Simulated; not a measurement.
# P2 (triplet): correlated methods under varied settings at distance P1–P2 = 2.302 Å, part 2 of 2

Gaussian basis; the settings change from run to run.

## 8. CCSD on ROHF/6-31G

The input, in.yaml:

```yaml
crystal:
  periodic: [false, false, false]
  atoms:
    - {symbol: P, position_ang: [0.000000, 0.000000, 0.000000]}
    - {symbol: P, position_ang: [0.000000, 0.000000, 2.302000]}
basis:
  gaussian: {orbitals: 6-31G, fitting: {mean_field: def2-universal-jkfit}}
magnetization: {spin_polarized: false, initial_magnetization: 2}
correlation: {method: ccsd, electrons: outside_noble_gas}
output: {forces: true}
```

On the command line:

```
$ dft run in.yaml --threads 1 --pin off --events-out ev --progress --plain --max-ram 2393MiB
```

Log, shortened:

```text
Functional definition: HF
  name "HF"
  cite "Fock, Z. Phys. 61, 126 (1930) doi:10.1007/BF01340294"
  parent pbe
[...]
256 factors; integrals over basis functions are off by at most 1.8e-3 eV
[...]
mean field -18539.24728193 eV, -681.3047712578 hartree, gradient 2.5e-6 eV, S^2 2.000000; 12 other end points of the search recorded, 0 dependent functions left out
[...]
determinant -18539.24728193 eV, -681.3047712578 hartree, with singles and doubles -18542.68505799 eV, -681.4311071978 hartree
determinant -18538.88352104 eV, -681.2914032915 hartree, with singles and doubles -18541.72928848 eV, -681.3959833162 hartree
determinant -18538.51270197 eV, -681.2777759421 hartree, with singles and doubles -18541.74587007 eV, -681.3965926782 hartree
determinant -18537.46937256 eV, -681.2394342936 hartree, with singles and doubles -18541.30166955 eV, -681.3802686104 hartree
[...]
unrestricted determinant -18540.08028427 eV, -681.3353835291 hartree, S^2 2.8130
10 core orbitals not correlated: weight in the atoms' cores, before any rotation towards them, 1.000 or more for the frozen orbitals, at most 0.000 for the correlated occupied ones
reference -18539.24728193 eV, -681.3047712578 hartree; 6, 4 occupied and 10, 12 virtual orbitals, 256 factors
second order -2.85777574 eV of doubles, -0.01348974 eV of singles
cycle   1  -3.00198300 eV  change   -1.4e-1 eV  update   7.9e-2
[...]
cycle  16  -3.53308799 eV  change   -1.2e-6 eV  update   5.3e-7
WARN: the results are in doubt because among natural orbitals full CI differs from the method by -0.169 eV
[...]
Total energy: -18542.78036992 eV, -681.4346098465 hartree
Atom 0 at     0.000000     0.000000     0.000000 Å, force    -0.000000    -0.000000     0.166838 eV/Å
Atom 1 at     0.000000     0.000000     2.302000 Å, force     0.000000     0.000000    -0.166838 eV/Å
Dipole moment:     0.000000    -0.000000     0.000000 e Å
In doubt: among natural orbitals full CI differs from the method by -0.169 eV
```

Wall time 2.2 s (1 thread of Arm Neoverse V1, shared host).

From the report: correlation -3.5331 eV; T1 0.017; largest double amplitude 0.50. Mind the lines of doubt at the end of the log.

## 9. CCSD on UHF/STO-3G

The input, in.yaml:

```yaml
crystal:
  periodic: [false, false, false]
  atoms:
    - {symbol: P, position_ang: [0.000000, 0.000000, 0.000000]}
    - {symbol: P, position_ang: [0.000000, 0.000000, 2.302000]}
basis:
  gaussian: {orbitals: STO-3G, fitting: {mean_field: def2-universal-jkfit}}
magnetization: {spin_polarized: true, initial_magnetization: 2}
correlation: {method: ccsd, electrons: all}
scf: {lower_state_search: light}
```

Same command.

Log:

```text
Functional definition: HF
  name "HF"
  cite "Fock, Z. Phys. 61, 126 (1930) doi:10.1007/BF01340294"
  parent pbe
  exchange = exact_x
  correlation = 0
256 factors; integrals over basis functions are off by at most 8.1e-3 eV
mean field evaluation 1: about -18330.2511 eV, gradient 1.4e0 eV
mean field evaluation 2: about -18330.2646 eV, gradient 3.8e-1 eV
mean field evaluation 4: about -18330.2672 eV, gradient 1.4e-4 eV
mean field evaluation 8: about -18330.4104 eV, gradient 9.0e-1 eV
mean field evaluation 16: about -18333.0994 eV, gradient 2.6e-1 eV
mean field evaluation 32: about -18330.8627 eV, gradient 8.9e-1 eV
mean field evaluation 64: about -18330.2672 eV, gradient 3.4e-3 eV
mean field evaluation 96: about -18333.0970 eV, gradient 3.9e-1 eV
mean field evaluation 128: about -18331.5621 eV, gradient 1.3e-2 eV
mean field evaluation 160: about -18333.0480 eV, gradient 7.7e-1 eV
mean field evaluation 192: about -18330.8969 eV, gradient 1.5e-1 eV
mean field evaluation 224: about -18331.5621 eV, gradient 1.2e-3 eV
mean field evaluation 256: about -18331.5621 eV, gradient 9.6e-4 eV
mean field evaluation 288: about -18330.2261 eV, gradient 6.4e-1 eV
mean field evaluation 320: about -18330.5712 eV, gradient 1.7e0 eV
mean field evaluation 352: about -18328.3925 eV, gradient 4.6e-1 eV
mean field evaluation 384: about -18331.1123 eV, gradient 1.1e-1 eV
mean field evaluation 416: about -18328.4049 eV, gradient 1.3e-1 eV
mean field evaluation 448: about -18327.7993 eV, gradient 7.3e-2 eV
mean field evaluation 480: about -18329.6203 eV, gradient 1.9e-3 eV
mean field evaluation 512: about -18328.3654 eV, gradient 3.5e-4 eV
mean field evaluation 544: about -18327.7994 eV, gradient 1.1e-4 eV
mean field evaluation 576: about -18331.1125 eV, gradient 7.8e-7 eV
mean field -18333.10038504 eV, -673.7290125286 hartree, gradient 1.3e-6 eV, S^2 2.953380; 15 other end points of the search recorded, 0 dependent functions left out
determinant -18333.10038504 eV, -673.7290125286 hartree, with singles and doubles -18334.63922090 eV, -673.7855637031 hartree
determinant -18331.56206111 eV, -673.6724801668 hartree, with singles and doubles -18333.26210423 eV, -673.7349555992 hartree
determinant -18330.89774076 eV, -673.6480668441 hartree, with singles and doubles -18332.21254219 eV, -673.6963849054 hartree
determinant -18330.26720586 eV, -673.6248951140 hartree, with singles and doubles -18333.32984304 eV, -673.7374449543 hartree
determinant -18329.62091980 eV, -673.6011445393 hartree, with singles and doubles -18330.92748154 eV, -673.6491597976 hartree
determinant -18329.62032108 eV, -673.6011225369 hartree, with singles and doubles -18330.95803742 eV, -673.6502827054 hartree
determinant -18331.11250682 eV, -673.6559593511 hartree, with singles and doubles -18334.70136770 eV, -673.7878475561 hartree
reference -18333.10038504 eV, -673.7290125286 hartree; 16, 14 occupied and 2, 4 virtual orbitals, 256 factors
second order -0.60230327 eV of doubles, -0.00000000 eV of singles
cycle   1  -1.55895951 eV  change   -2.0e-2 eV  update   2.9e-2
cycle   2  -1.69935634 eV  change   -1.4e-1 eV  update   2.8e-2
cycle   3  -1.91049903 eV  change   -2.1e-1 eV  update   2.4e-2
cycle   4  -1.99721941 eV  change   -8.7e-2 eV  update   1.6e-2
cycle   5  -2.08142187 eV  change   -8.4e-2 eV  update   1.2e-2
cycle   6  -2.04980535 eV  change    3.2e-2 eV  update   8.9e-3
cycle   7  -2.11331153 eV  change   -6.4e-2 eV  update   8.8e-3
cycle   8  -1.91030077 eV  change    2.0e-1 eV  update   6.2e-3
cycle   9  -1.93751662 eV  change   -2.7e-2 eV  update   1.5e-2
cycle  10  -2.00333816 eV  change   -6.6e-2 eV  update   1.3e-2
cycle  11  -2.11918634 eV  change   -1.2e-1 eV  update   9.4e-3
cycle  12  -2.13388130 eV  change   -1.5e-2 eV  update   2.0e-3
cycle  13  -2.15150292 eV  change   -1.8e-2 eV  update   1.0e-3
cycle  14  -2.14031754 eV  change    1.1e-2 eV  update   6.8e-4
cycle  15  -2.14715238 eV  change   -6.8e-3 eV  update   3.2e-4
cycle  16  -2.14473045 eV  change    2.4e-3 eV  update   2.3e-4
cycle  17  -2.14442495 eV  change    3.1e-4 eV  update   3.5e-5
cycle  18  -2.14442598 eV  change   -1.0e-6 eV  update   7.2e-6
WARN: the results are in doubt because among natural orbitals full CI differs from the method by -0.095 eV
Total energy: -18335.24481102 eV, -673.8078187298 hartree
In doubt: among natural orbitals full CI differs from the method by -0.095 eV
```

Wall time 2 s (1 thread of Arm Neoverse V1, shared host).

From the report: ⟨S²⟩ of the determinant 2.953 (pure triplet: 2.00); correlation -2.1444 eV; T1 0.054; largest double amplitude 0.98. The determinant is far from a pure spin state, so its energy mixes those of several spin states (harmless only where they are near-degenerate, as at dissociation). The program marks this result as in doubt; its last lines say why.

## 10. MP2 on UHF/aug-cc-pVDZ

The input, in.yaml:

```yaml
crystal:
  periodic: [false, false, false]
  atoms:
    - {symbol: P, position_ang: [0.000000, 0.000000, 0.000000]}
    - {symbol: P, position_ang: [0.000000, 0.000000, 2.302000]}
basis:
  gaussian: {orbitals: aug-cc-pVDZ}
magnetization: {spin_polarized: true, initial_magnetization: 2}
correlation: {method: mp2, electrons: outside_noble_gas}
```

Launched as before.

Log, shortened:

```text
Functional definition: HF
  name "HF"
  cite "Fock, Z. Phys. 61, 126 (1930) doi:10.1007/BF01340294"
  parent pbe
[...]
560 factors; integrals over basis functions are off by at most 1.0e-3 eV
[...]
mean field -18542.48283747 eV, -681.4236757309 hartree, gradient 2.0e-6 eV, S^2 2.829047; 15 other end points of the search recorded, 0 dependent functions left out
10 core orbitals not correlated: weight in the atoms' cores, before any rotation towards them, 1.000 or more for the frozen orbitals, at most 0.000 for the correlated occupied ones
reference -18542.48283747 eV, -681.4236757309 hartree; 6, 4 occupied and 38, 40 virtual orbitals, 560 factors
second order -4.23699005 eV of doubles, -0.00000000 eV of singles
Total energy: -18546.71982752 eV, -681.5793822433 hartree
```

It took 3.4 s on 1 thread of Arm Neoverse V1, shared host.

From the report: ⟨S²⟩ of the determinant 2.829 (pure triplet: 2.00). The determinant is far from a pure spin state, so its energy mixes those of several spin states (harmless only where they are near-degenerate, as at dissociation).

## 11. All runs side by side

Where basis and cores are those of an earlier FCI/6-31G run (-18543.1799 eV), and the state is the same kind, the miss against it is given. † marks a result that the program doubts.

| level | correlated | functions | energy (eV) | from FCI (meV) | time |
| --- | --- | --- | --- | --- | --- |
| MRCISD+Q(2,4)/6-31G (excited root 2 of an average) | outside noble gas | 26 | -18541.6247 |  | 2.2 s |
| CISD/cc-pVDZ | valence | 36 | -18547.1187 |  | 2.8 s |
| CASSCF(6,5)/6-31G |  | 26 | -18541.0404 | 2139.6 | 1.1 s |
| NEVPT4(SD)(4,3)/6-31G (lowest root of an average) | all | 26 | -18542.6770 |  | 0.78 s |
| CCSDT(Q) on ROHF/6-31G † | valence | 26 | -18543.2195 | -39.5 | 7 s |
| MP2 on ROHF/6-31G | outside noble gas | 26 | -18542.1186 | 1061.3 | 0.75 s |
| CCSD on ROHF/6-31G † | outside noble gas | 26 | -18542.7804 | 399.6 | 2.2 s |
| CCSD on UHF/STO-3G † | all | 18 | -18335.2448 |  | 2 s |
| MP2 on UHF/aug-cc-pVDZ | outside noble gas | 54 | -18546.7198 |  | 3.4 s |

## 12. Results

What follows sums up all 2 parts.

| quantity | value |
| --- | --- |
| runs | 9 |
| quickest | MP2 on ROHF/6-31G, 0.75 s |
| slowest | CCSDT(Q) on ROHF/6-31G †, 7 s |

In words: Total energies in different bases, with other cores or another treatment of relativity can't be set against each other. CCSDT(Q) on ROHF/6-31G † took 9 times as long as MP2 on ROHF/6-31G; the jobs differ in more than the method. Among the correlated runs with a miss given, it spans -40 to +1061 meV. Hartree-Fock, CASSCF and CASCI lack dynamic correlation by design.
